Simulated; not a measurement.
Cu$_{3}$Au (Cu3Au type): measured values beside static-lattice DFT from the program (plane waves, PAW), each functional on its own relaxed cell.

Basis and source of the measured values:
- a, V: temperature not stated; as given in Niraj K. Nepal, Santosh Adhikari, Jefferson E. Bates et al., Physical review. B. (2019), arXiv:1905.09348
- ΔH_f: room temperature; 320 K; as given in Niraj K. Nepal, Santosh Adhikari, Jefferson E. Bates et al., Physical review. B. (2019), arXiv:1905.09348

| quantity | measured | LDA | PBE | PBEsol |
|---|---|---|---|---|
| a (Å) | 3.750 | 3.672 | 3.781 | 3.713 |
| V (Å³/atom) | 13.18 | 12.37 | 13.51 | 12.80 |
| ΔH_f (eV/atom) | -0.07 | -0.04 | -0.04 | -0.04 |

Where the basis is not the static lattice, differences also hold thermal and zero-point effects, which the calculations leave out.

All cells were relaxed under the symmetry of their starts (and spin orders); stability against distortions was not tested throughout. Rows with no word on spin ran without spin polarisation. Spin–orbit coupling is left out wherever it is not named.

Potentials: the later of the program's two PAW sets.

The program is a plane-wave DFT code.

Formation energies count from the lowest solids of the elements computed at the same level, not from gases.
